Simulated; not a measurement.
**BH₃F (doublet): PBE0, B3LYP, r2SCANh over a scan of the distance B1–H4 along a hydrogen transfer, cc-pVDZ**

How well do these functionals follow the top wave-function level for BH₃F (doublet) over a scan of the distance B1–H4 along a hydrogen transfer?

The runs use an electronic-structure code, Gaussian basis; cc-pVDZ, all electrons in the functionals.

Plan: PBE0, B3LYP, r2SCANh, at 1.110 Å; 1.194 Å; 1.278 Å; 1.363 Å; 1.448 Å; 1.533 Å; 1.617 Å; 1.702 Å; 1.787 Å.

16 further runs of the same task are left out: 9 for a known fault of the program, 1 for a mislabelled method, 5 that didn't finish, 1 set aside as unsound or not needed.

## 1. The system

The geometry derives from fragments relaxed apart (PBE0/def2-TZVP) and kept rigid, so it is no stationary point. A hydrogen atom is moved between rigid fragments.

5 atoms, charge 0, spin multiplicity 2.

Atoms are counted from 1 here; the program's logs count them from 0.

Bond lengths: B1–H2 1.193 Å, B1–H3 1.193 Å, B1–H4 1.193 Å. Angles: H2–B1–H3 120.0°, H2–B1–H4 120.0°, H3–B1–H4 120.0°.

No dispersion term is added. B3LYP takes the VWN-RPA correlation.

The geometry shown and the zero of energy belong to the point 1.194 Å. The yardstick, UCCSDT(Q), and other wave-function levels (R restricted, U unrestricted, valence and pair active spaces) come from earlier runs.

## 2. PBE0, 1.110 Å

in.yaml

```yaml
crystal:
  periodic: [false, false, false]
  atoms:
    - {symbol: B, position_ang: [-1.552226, 0.000000, 0.000000]}
    - {symbol: H, position_ang: [-2.148959, 1.033571, 0.000000]}
    - {symbol: H, position_ang: [-2.148959, -1.033571, 0.000000]}
    - {symbol: H, position_ang: [-0.442226, 0.000000, 0.000000]}
    - {symbol: F, position_ang: [1.134774, 0.000000, 0.000000]}
basis:
  gaussian: {orbitals: cc-pVDZ}
magnetization: {spin_polarized: true, initial_magnetization: 1}
hamiltonian: {xc: {name: PBE0}}
output: {forces: true, orbitals: {seedname: orbitals}}
```

Launch:

```bash
dft run in.yaml --threads 1 --pin off --events-out ev --progress --plain --max-ram 2393MiB
```

Standard output, shortened:

```text
Functional definition: PBE0
  name "PBE0"
  cite "Adamo & Barone, J. Chem. Phys. 110, 6158 (1999) doi:10.1063/1.478522"
  cite "Perdew, Burke & Ernzerhof, Phys. Rev. Lett. 77, 3865 (1996) doi:10.1103/PhysRevLett.77.3865"
  parent pbe
[...]
386 factors; integrals over basis functions are off by at most 1.1e-3 eV
[...]
mean field -3433.95845619 eV, -126.1956456442 hartree, gradient 2.4e-5 eV, S^2 0.753599; 2 other end points of the search recorded, 0 dependent functions left out
[...]
reference -3433.95847389 eV, -126.1956462950 hartree; 9, 8 occupied and 34, 35 virtual orbitals, 386 factors
Total energy: -3433.95847389 eV, -126.1956462950 hartree
Atom 0 at    -1.552226     0.000000     0.000000 Å, force    -3.705341    -0.000000    -0.000000 eV/Å
Atom 1 at    -2.148959     1.033571     0.000000 Å, force     0.045174     0.313832     0.000000 eV/Å
Atom 2 at    -2.148959    -1.033571     0.000000 Å, force     0.045174    -0.313832     0.000000 eV/Å
Atom 3 at    -0.442226     0.000000     0.000000 Å, force     3.969941    -0.000000    -0.000000 eV/Å
Atom 4 at     1.134774     0.000000     0.000000 Å, force    -0.354949     0.000000    -0.000000 eV/Å
Dipole moment:    -0.298679     0.000000    -0.000000 e Å
```

Run time: 0.54 s. Hardware: 1 thread of AMD EPYC 9R45, shared host.

From the report: ⟨S²⟩ of the determinant 0.754 (pure doublet: 0.75).

The fields below are evaluated on a grid from the run's orbitals.

Frontier orbitals at PBE0/cc-pVDZ (alpha spin), with the share of their density that lies nearest to each atom:

```tsv
orbital	energy (eV)	lies on
HOMO	-10.21	H4 40 %; F5 18 %; B1 16 %
LUMO	-2.44	B1 50 %; H4 20 %; H2, H3 about 15 % each
```

ELF in a plane through or near 5 of the atoms.

Ten even steps from ' ' (0.00) to '@' (1.00):
```
                                                        
                                                        
                                                        
                ..++****--..                            
              ::**@@@@@@%%==                            
              ##@@@@@@@@@@##..                          
            ..%%@@@@@@@@@@%%::..      ::::..            
            ..%%@@@@@@@@@@##++++..  ::****==::          
              ==##@@@@@@++==@@@@==..++%%%%**--..        
              ..--**##==++..@@@@**::++++==**==..        
              ..--**##==++..@@@@**::++++==**==..        
              ==##@@@@@@++==@@@@==..++%%%%**--..        
            ..%%@@@@@@@@@@##++++..  ::****==::          
            ..%%@@@@@@@@@@%%::..      ::::..            
              ##@@@@@@@@@@##..                          
              ::**@@@@@@%%==                            
                ..++****--..                            
                                                        
                                                        
                                                        
```
The map spans 9.5 Å across and 7.3 Å up, centred on the molecule. Atoms in the plane (x, y in Å): B1 (-0.5, 0.0), H2 (-1.1, 1.0), H3 (-1.1, -1.0), H4 (0.6, 0.0), F5 (2.2, 0.0).

log10 of the density (e/Å³) in the same plane.

Ten even steps from ' ' (-4.0) to '@' (1.0):
```
                                                        
                    ....                                
                ....::::......                          
            ..::::----------::....                      
          ....::--========----::......                  
          ..::--==++****++++==----::::----::..          
        ..::::==++**####****++==----========--::        
        ..::--==++##%%%%##******++++++******++==::      
        ..::--==++####%%########****##%%%%##**++--..    
        ..::--==++**####@@%%%%%%######@@@@%%##++--..    
        ..::--==++**####@@%%%%%%######@@@@%%##++--..    
        ..::--==++####%%########****##%%%%##**++--..    
        ..::--==++##%%%%##******++++++******++==::      
        ..::::==++**####****++==----========--::        
          ..::--==++****++++==----::::----::..          
          ....::--========----::......                  
            ..::::----------::....                      
                ....::::......                          
                    ....                                
                                                        
```
The map spans 9.5 Å across and 7.3 Å up, centred on the molecule. Atoms in the plane (x, y in Å): B1 (-0.5, 0.0), H2 (-1.1, 1.0), H3 (-1.1, -1.0), H4 (0.6, 0.0), F5 (2.2, 0.0).

On the surface of density 0.002 e/bohr³ the electrostatic potential runs from -0.88 V near F5 to 2.34 V near B1.

The spin density lies nearest to F5 75 %; H4 14 %; B1 6 %.

## 3. PBE0, 1.194 Å

in.yaml

```yaml
crystal:
  periodic: [false, false, false]
  atoms:
    - {symbol: B, position_ang: [-1.554788, 0.000000, 0.000000]}
    - {symbol: H, position_ang: [-2.151522, 1.033571, 0.000000]}
    - {symbol: H, position_ang: [-2.151522, -1.033571, 0.000000]}
    - {symbol: H, position_ang: [-0.361323, 0.000000, 0.000000]}
    - {symbol: F, position_ang: [1.132212, 0.000000, 0.000000]}
basis:
  gaussian: {orbitals: cc-pVDZ}
magnetization: {spin_polarized: true, initial_magnetization: 1}
hamiltonian: {xc: {name: PBE0}}
output: {orbitals: {seedname: orbitals}}
```

Launched as before.

Standard output, shortened:

```text
Functional definition: PBE0
  name "PBE0"
  cite "Adamo & Barone, J. Chem. Phys. 110, 6158 (1999) doi:10.1063/1.478522"
  cite "Perdew, Burke & Ernzerhof, Phys. Rev. Lett. 77, 3865 (1996) doi:10.1103/PhysRevLett.77.3865"
  parent pbe
[...]
386 factors; integrals over basis functions are off by at most 1.2e-3 eV
[...]
mean field -3434.19412215 eV, -126.2043062086 hartree, gradient 3.5e-5 eV, S^2 0.754868; 2 other end points of the search recorded, 0 dependent functions left out
reference -3434.19413975 eV, -126.2043068556 hartree; 9, 8 occupied and 34, 35 virtual orbitals, 386 factors
Total energy: -3434.19413975 eV, -126.2043068556 hartree
```

Run time: 0.45 s. Hardware: 1 thread of AMD EPYC 9R45, shared host.

From the report: ⟨S²⟩ of the determinant 0.755 (pure doublet: 0.75).

## 4. PBE0, 1.278 Å

in.yaml

```yaml
crystal:
  periodic: [false, false, false]
  atoms:
    - {symbol: B, position_ang: [-1.557383, 0.000000, 0.000000]}
    - {symbol: H, position_ang: [-2.154117, 1.033571, 0.000000]}
    - {symbol: H, position_ang: [-2.154117, -1.033571, 0.000000]}
    - {symbol: H, position_ang: [-0.279383, 0.000000, 0.000000]}
    - {symbol: F, position_ang: [1.129617, 0.000000, 0.000000]}
basis:
  gaussian: {orbitals: cc-pVDZ}
magnetization: {spin_polarized: true, initial_magnetization: 1}
hamiltonian: {xc: {name: PBE0}}
output: {orbitals: {seedname: orbitals}}
```

Launched as before.

Standard output, shortened:

```text
Functional definition: PBE0
  name "PBE0"
  cite "Adamo & Barone, J. Chem. Phys. 110, 6158 (1999) doi:10.1063/1.478522"
  cite "Perdew, Burke & Ernzerhof, Phys. Rev. Lett. 77, 3865 (1996) doi:10.1103/PhysRevLett.77.3865"
  parent pbe
[...]
386 factors; integrals over basis functions are off by at most 1.2e-3 eV
[...]
mean field -3434.30533210 eV, -126.2083930990 hartree, gradient 2.8e-5 eV, S^2 0.756436; 1 other end points of the search recorded, 0 dependent functions left out
reference -3434.30534965 eV, -126.2083937439 hartree; 9, 8 occupied and 34, 35 virtual orbitals, 386 factors
Total energy: -3434.30534965 eV, -126.2083937439 hartree
```

Wall time 0.45 s (1 thread of AMD EPYC 9R45, shared host).

From the report: ⟨S²⟩ of the determinant 0.756 (pure doublet: 0.75).

From 1.194 Å: -2.6 kcal/mol.

## 5. PBE0, 1.363 Å

in.yaml

```yaml
crystal:
  periodic: [false, false, false]
  atoms:
    - {symbol: B, position_ang: [-1.559993, 0.000000, 0.000000]}
    - {symbol: H, position_ang: [-2.156726, 1.033571, 0.000000]}
    - {symbol: H, position_ang: [-2.156726, -1.033571, 0.000000]}
    - {symbol: H, position_ang: [-0.196993, 0.000000, 0.000000]}
    - {symbol: F, position_ang: [1.127007, 0.000000, 0.000000]}
basis:
  gaussian: {orbitals: cc-pVDZ}
magnetization: {spin_polarized: true, initial_magnetization: 1}
hamiltonian: {xc: {name: PBE0}}
output: {forces: true, orbitals: {seedname: orbitals}}
```

Same command.

Standard output:

```text
Functional definition: PBE0
  name "PBE0"
  cite "Adamo & Barone, J. Chem. Phys. 110, 6158 (1999) doi:10.1063/1.478522"
  cite "Perdew, Burke & Ernzerhof, Phys. Rev. Lett. 77, 3865 (1996) doi:10.1103/PhysRevLett.77.3865"
  parent pbe
  parameter a = 0.25
  parameter kappa = 0.804
  parameter beta = 0.06672455060314922
  exchange = (1 - a)*pbe_x(kappa = kappa, mu = beta*pi^2/3) + a*exact_x
  correlation = pbe_c(beta = beta)
386 factors; integrals over basis functions are off by at most 1.2e-3 eV
mean field evaluation 1: about -3432.8981 eV, gradient 1.9e1 eV
mean field evaluation 2: about -3429.6098 eV, gradient 3.7e1 eV
mean field evaluation 4: about -3434.2847 eV, gradient 1.7e0 eV
mean field evaluation 8: about -3434.3751 eV, gradient 9.5e-2 eV
mean field evaluation 16: about -3434.3752 eV, gradient 4.4e-5 eV
mean field -3434.37517228 eV, -126.2109596784 hartree, gradient 4.4e-5 eV, S^2 0.757747; 0 other end points of the search recorded, 0 dependent functions left out
the calculation of the forces begins
reference -3434.37518985 eV, -126.2109603238 hartree; 9, 8 occupied and 34, 35 virtual orbitals, 386 factors
Total energy: -3434.37518985 eV, -126.2109603238 hartree
Atom 0 at    -1.559993     0.000000     0.000000 Å, force     0.099071    -0.000000     0.000000 eV/Å
Atom 1 at    -2.156726     1.033571     0.000000 Å, force     0.265091     0.414026    -0.000000 eV/Å
Atom 2 at    -2.156726    -1.033571     0.000000 Å, force     0.265091    -0.414026    -0.000000 eV/Å
Atom 3 at    -0.196993     0.000000     0.000000 Å, force     0.862008    -0.000000     0.000000 eV/Å
Atom 4 at     1.127007     0.000000     0.000000 Å, force    -1.491261     0.000000    -0.000000 eV/Å
Dipole moment:    -0.556839    -0.000000    -0.000000 e Å
```

Wall time 0.48 s (1 thread of AMD EPYC 9R45, shared host).

From the report: ⟨S²⟩ of the determinant 0.758 (pure doublet: 0.75).

From 1.194 Å: -4.2 kcal/mol.

Orbitals, density, ELF and potential are computed afterwards from the orbital file.

Frontier orbitals at PBE0/cc-pVDZ (alpha spin), with the share of their density that lies nearest to each atom:

```tsv
orbital	energy (eV)	lies on
HOMO	-8.96	F5 31 %; H4 27 %; B1 25 %
LUMO	-2.93	B1 60 %; H2, H3 about 14 % each; H4 11 %
```

ELF in a plane through or near 5 of the atoms.

Values, 10 rows by 14 columns:
```
0.00 0.00 0.00 0.00 0.00 0.00 0.00 0.00 0.00 0.00 0.00 0.00 0.00 0.00
0.00 0.00 0.00 0.00 0.00 0.01 0.00 0.00 0.00 0.00 0.00 0.00 0.00 0.00
0.00 0.00 0.00 0.02 0.68 0.96 0.68 0.04 0.00 0.00 0.00 0.00 0.00 0.00
0.00 0.00 0.00 0.27 0.99 1.00 0.98 0.20 0.02 0.05 0.23 0.04 0.00 0.00
0.00 0.00 0.00 0.10 0.79 0.97 0.52 0.86 0.64 0.56 0.87 0.43 0.01 0.00
0.00 0.00 0.00 0.04 0.40 0.72 0.63 0.94 0.86 0.65 0.47 0.48 0.02 0.00
0.00 0.00 0.00 0.25 0.99 1.00 0.97 0.48 0.19 0.28 0.68 0.24 0.00 0.00
0.00 0.00 0.00 0.16 0.98 1.00 0.96 0.13 0.01 0.01 0.04 0.00 0.00 0.00
0.00 0.00 0.00 0.00 0.19 0.60 0.22 0.01 0.00 0.00 0.00 0.00 0.00 0.00
0.00 0.00 0.00 0.00 0.00 0.00 0.00 0.00 0.00 0.00 0.00 0.00 0.00 0.00
```
The map spans 9.4 Å across and 7.3 Å up, centred on the molecule. Atoms in the plane (x, y in Å): B1 (-0.6, 0.0), H2 (-1.2, 1.0), H3 (-1.2, -1.0), H4 (0.8, 0.0), F5 (2.1, 0.0).

log10 of the density (e/Å³) in the same plane.

Ten even steps from '0' (-4.0) to '9' (1.1):
```
0000000000000000000000000000
0000000000110000000000000000
0000000111221110000000000000
0000001223333221100000000000
0000012334444332111000000000
0000112445665543323332100000
0000123456776544444444320000
0000123467887665556666542000
0000123457787777667887653000
0000123456789877778998653100
0000123456789877778998653100
0000123457787777667887653000
0000123467887665556666542000
0000123456776544444444320000
0000112445665543323332100000
0000012334444332111000000000
0000001223333221100000000000
0000000111221110000000000000
0000000000110000000000000000
0000000000000000000000000000
```
The map spans 9.4 Å across and 7.3 Å up, centred on the molecule. Atoms in the plane (x, y in Å): B1 (-0.6, 0.0), H2 (-1.2, 1.0), H3 (-1.2, -1.0), H4 (0.8, 0.0), F5 (2.1, 0.0).

On the surface of density 0.002 e/bohr³ the electrostatic potential runs from -1.33 V near F5 to 2.57 V near B1.

The spin density lies nearest to F5 52 %; B1 22 %; H4 18 %.

## 6. PBE0, 1.448 Å

in.yaml

```yaml
crystal:
  periodic: [false, false, false]
  atoms:
    - {symbol: B, position_ang: [-1.562602, 0.000000, 0.000000]}
    - {symbol: H, position_ang: [-2.159335, 1.033571, 0.000000]}
    - {symbol: H, position_ang: [-2.159335, -1.033571, 0.000000]}
    - {symbol: H, position_ang: [-0.114602, 0.000000, 0.000000]}
    - {symbol: F, position_ang: [1.124398, 0.000000, 0.000000]}
basis:
  gaussian: {orbitals: cc-pVDZ}
magnetization: {spin_polarized: true, initial_magnetization: 1}
hamiltonian: {xc: {name: PBE0}}
output: {orbitals: {seedname: orbitals}}
```

The command is unchanged.

Standard output, shortened:

```text
Functional definition: PBE0
  name "PBE0"
  cite "Adamo & Barone, J. Chem. Phys. 110, 6158 (1999) doi:10.1063/1.478522"
  cite "Perdew, Burke & Ernzerhof, Phys. Rev. Lett. 77, 3865 (1996) doi:10.1103/PhysRevLett.77.3865"
  parent pbe
[...]
386 factors; integrals over basis functions are off by at most 1.2e-3 eV
[...]
mean field -3434.47002369 eV, -126.2144454033 hartree, gradient 3.9e-5 eV, S^2 0.757764; 0 other end points of the search recorded, 0 dependent functions left out
reference -3434.47004134 eV, -126.2144460520 hartree; 9, 8 occupied and 34, 35 virtual orbitals, 386 factors
Total energy: -3434.47004134 eV, -126.2144460520 hartree
```

It took 0.42 s on 1 thread of AMD EPYC 9R45, shared host.

From the report: ⟨S²⟩ of the determinant 0.758 (pure doublet: 0.75).

From 1.194 Å: -6.4 kcal/mol.

## 7. PBE0, 1.533 Å

in.yaml

```yaml
crystal:
  periodic: [false, false, false]
  atoms:
    - {symbol: B, position_ang: [-1.565212, 0.000000, 0.000000]}
    - {symbol: H, position_ang: [-2.161945, 1.033571, 0.000000]}
    - {symbol: H, position_ang: [-2.161945, -1.033571, 0.000000]}
    - {symbol: H, position_ang: [-0.032212, 0.000000, 0.000000]}
    - {symbol: F, position_ang: [1.121788, 0.000000, 0.000000]}
basis:
  gaussian: {orbitals: cc-pVDZ}
magnetization: {spin_polarized: true, initial_magnetization: 1}
hamiltonian: {xc: {name: PBE0}}
output: {forces: true, orbitals: {seedname: orbitals}}
```

Launched as before.

Standard output:

```text
Functional definition: PBE0
  name "PBE0"
  cite "Adamo & Barone, J. Chem. Phys. 110, 6158 (1999) doi:10.1063/1.478522"
  cite "Perdew, Burke & Ernzerhof, Phys. Rev. Lett. 77, 3865 (1996) doi:10.1103/PhysRevLett.77.3865"
  parent pbe
  parameter a = 0.25
  parameter kappa = 0.804
  parameter beta = 0.06672455060314922
  exchange = (1 - a)*pbe_x(kappa = kappa, mu = beta*pi^2/3) + a*exact_x
  correlation = pbe_c(beta = beta)
387 factors; integrals over basis functions are off by at most 1.6e-3 eV
mean field evaluation 1: about -3433.1589 eV, gradient 2.0e1 eV
mean field evaluation 2: about -3430.2654 eV, gradient 3.6e1 eV
mean field evaluation 4: about -3434.5444 eV, gradient 8.2e-1 eV
mean field evaluation 8: about -3434.6236 eV, gradient 4.3e-2 eV
mean field evaluation 16: about -3434.6237 eV, gradient 3.1e-5 eV
mean field -3434.62366400 eV, -126.2200915804 hartree, gradient 3.2e-5 eV, S^2 0.756126; 0 other end points of the search recorded, 0 dependent functions left out
the calculation of the forces begins
reference -3434.62368180 eV, -126.2200922346 hartree; 9, 8 occupied and 34, 35 virtual orbitals, 387 factors
Total energy: -3434.62368180 eV, -126.2200922346 hartree
Atom 0 at    -1.565212     0.000000     0.000000 Å, force    -0.277573    -0.000000    -0.000000 eV/Å
Atom 1 at    -2.161945     1.033571     0.000000 Å, force     0.331308     0.467420     0.000000 eV/Å
Atom 2 at    -2.161945    -1.033571     0.000000 Å, force     0.331308    -0.467420    -0.000000 eV/Å
Atom 3 at    -0.032212     0.000000     0.000000 Å, force     2.138146    -0.000000     0.000000 eV/Å
Atom 4 at     1.121788     0.000000     0.000000 Å, force    -2.523189     0.000000    -0.000000 eV/Å
Dipole moment:    -0.635283     0.000000    -0.000000 e Å
```

Wall time 0.48 s (1 thread of AMD EPYC 9R45, shared host).

From the report: ⟨S²⟩ of the determinant 0.756 (pure doublet: 0.75).

From 1.194 Å: -9.9 kcal/mol.

## 8. PBE0, 1.617 Å

in.yaml

```yaml
crystal:
  periodic: [false, false, false]
  atoms:
    - {symbol: B, position_ang: [-1.567790, 0.000000, 0.000000]}
    - {symbol: H, position_ang: [-2.164524, 1.033571, 0.000000]}
    - {symbol: H, position_ang: [-2.164524, -1.033571, 0.000000]}
    - {symbol: H, position_ang: [0.049210, 0.000000, 0.000000]}
    - {symbol: F, position_ang: [1.119210, 0.000000, 0.000000]}
basis:
  gaussian: {orbitals: cc-pVDZ}
magnetization: {spin_polarized: true, initial_magnetization: 1}
hamiltonian: {xc: {name: PBE0}}
output: {orbitals: {seedname: orbitals}}
```

Launched as before.

Standard output, shortened:

```text
Functional definition: PBE0
  name "PBE0"
  cite "Adamo & Barone, J. Chem. Phys. 110, 6158 (1999) doi:10.1063/1.478522"
  cite "Perdew, Burke & Ernzerhof, Phys. Rev. Lett. 77, 3865 (1996) doi:10.1103/PhysRevLett.77.3865"
  parent pbe
[...]
388 factors; integrals over basis functions are off by at most 1.7e-3 eV
[...]
mean field -3434.81441528 eV, -126.2271015606 hartree, gradient 1.9e-5 eV, S^2 0.754035; 0 other end points of the search recorded, 0 dependent functions left out
reference -3434.81443326 eV, -126.2271022214 hartree; 9, 8 occupied and 34, 35 virtual orbitals, 388 factors
Total energy: -3434.81443326 eV, -126.2271022214 hartree
```

Run time: 0.45 s. Hardware: 1 thread of AMD EPYC 9R45, shared host.

From the report: ⟨S²⟩ of the determinant 0.754 (pure doublet: 0.75).

From 1.194 Å: -14.3 kcal/mol.

## 9. PBE0, 1.702 Å

in.yaml

```yaml
crystal:
  periodic: [false, false, false]
  atoms:
    - {symbol: B, position_ang: [-1.570400, 0.000000, 0.000000]}
    - {symbol: H, position_ang: [-2.167133, 1.033571, 0.000000]}
    - {symbol: H, position_ang: [-2.167133, -1.033571, 0.000000]}
    - {symbol: H, position_ang: [0.131600, 0.000000, 0.000000]}
    - {symbol: F, position_ang: [1.116600, 0.000000, 0.000000]}
basis:
  gaussian: {orbitals: cc-pVDZ}
magnetization: {spin_polarized: true, initial_magnetization: 1}
hamiltonian: {xc: {name: PBE0}}
output: {orbitals: {seedname: orbitals}}
```

Same command.

Standard output, shortened:

```text
Functional definition: PBE0
  name "PBE0"
  cite "Adamo & Barone, J. Chem. Phys. 110, 6158 (1999) doi:10.1063/1.478522"
  cite "Perdew, Burke & Ernzerhof, Phys. Rev. Lett. 77, 3865 (1996) doi:10.1103/PhysRevLett.77.3865"
  parent pbe
[...]
388 factors; integrals over basis functions are off by at most 1.7e-3 eV
[...]
mean field -3434.96491720 eV, -126.2326324042 hartree, gradient 7.2e-5 eV, S^2 0.752601; 0 other end points of the search recorded, 0 dependent functions left out
reference -3434.96493537 eV, -126.2326330721 hartree; 9, 8 occupied and 34, 35 virtual orbitals, 388 factors
Total energy: -3434.96493537 eV, -126.2326330721 hartree
```

Run time: 0.45 s. Hardware: 1 thread of AMD EPYC 9R45, shared host.

From the report: ⟨S²⟩ of the determinant 0.753 (pure doublet: 0.75).

From 1.194 Å: -17.8 kcal/mol.

## 10. PBE0, 1.787 Å

in.yaml

```yaml
crystal:
  periodic: [false, false, false]
  atoms:
    - {symbol: B, position_ang: [-1.573009, 0.000000, 0.000000]}
    - {symbol: H, position_ang: [-2.169742, 1.033571, 0.000000]}
    - {symbol: H, position_ang: [-2.169742, -1.033571, 0.000000]}
    - {symbol: H, position_ang: [0.213991, 0.000000, 0.000000]}
    - {symbol: F, position_ang: [1.113991, 0.000000, 0.000000]}
basis:
  gaussian: {orbitals: cc-pVDZ}
magnetization: {spin_polarized: true, initial_magnetization: 1}
hamiltonian: {xc: {name: PBE0}}
output: {orbitals: {seedname: orbitals}}
```

Same command.

Standard output, shortened:

```text
Functional definition: PBE0
  name "PBE0"
  cite "Adamo & Barone, J. Chem. Phys. 110, 6158 (1999) doi:10.1063/1.478522"
  cite "Perdew, Burke & Ernzerhof, Phys. Rev. Lett. 77, 3865 (1996) doi:10.1103/PhysRevLett.77.3865"
  parent pbe
[...]
390 factors; integrals over basis functions are off by at most 1.2e-3 eV
[...]
mean field -3434.91826064 eV, -126.2309178072 hartree, gradient 8.6e-6 eV, S^2 0.751930; 0 other end points of the search recorded, 0 dependent functions left out
reference -3434.91827902 eV, -126.2309184828 hartree; 9, 8 occupied and 34, 35 virtual orbitals, 390 factors
Total energy: -3434.91827902 eV, -126.2309184828 hartree
```

Wall time 0.42 s (1 thread of AMD EPYC 9R45, shared host).

From the report: ⟨S²⟩ of the determinant 0.752 (pure doublet: 0.75).

From 1.194 Å: -16.7 kcal/mol.

(Part 1 of 3 ends here.)
